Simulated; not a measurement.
Sr:
```xyz
1
Lattice="0.0000 2.8917 2.8917 2.8917 0.0000 2.8917 2.8917 2.8917 0.0000" Properties=species:S:1:pos:R:3 pbc="T T T"
Sr     0.0000     0.0000     0.0000
```

Relaxed with LDA (plane waves, PAW). Indices refer to the conventional cell of Fm-3m, a = b = c = 5.783 Å, α = β = γ = 90.00°.

Problem. Simulate the powder diffraction pattern (Cu Kα1, λ = 1.54056 Å; lines above 1 %) up to 2θ = 90°.

Solution. Simulated powder pattern, Cu Kα1, λ = 1.54056 Å (kinematic, ideal powder, no thermal factors, no anomalous dispersion; the 30 strongest lines at most, above 1 %, up to 2θ = 90°):

```
2θ (°)  d (Å)  I/Imax (%)          hkl
------  -----  ----------  -----------
26.68   3.339         100        (111)
30.90   2.892          51        (200)
44.26   2.045          38        (220)
52.43   1.744          46        (311)
54.95   1.670          13        (222)
64.38   1.446         6.1        (400)
70.98   1.327          18        (331)
73.12   1.293          17        (420)
81.46   1.181          13        (422)
87.59   1.113          14  (511)+(333)
```

The cell was relaxed with LDA under the symmetry of its start. The volume lies 12 % below the measured one (static lattice; 0 K; as given in Gábor I. Csonka, John P. Perdew, Adrienn Ruzsinszky et al., Physical Review B (2009), arXiv:0903.4037).

Potentials: the later of the program's two PAW sets.
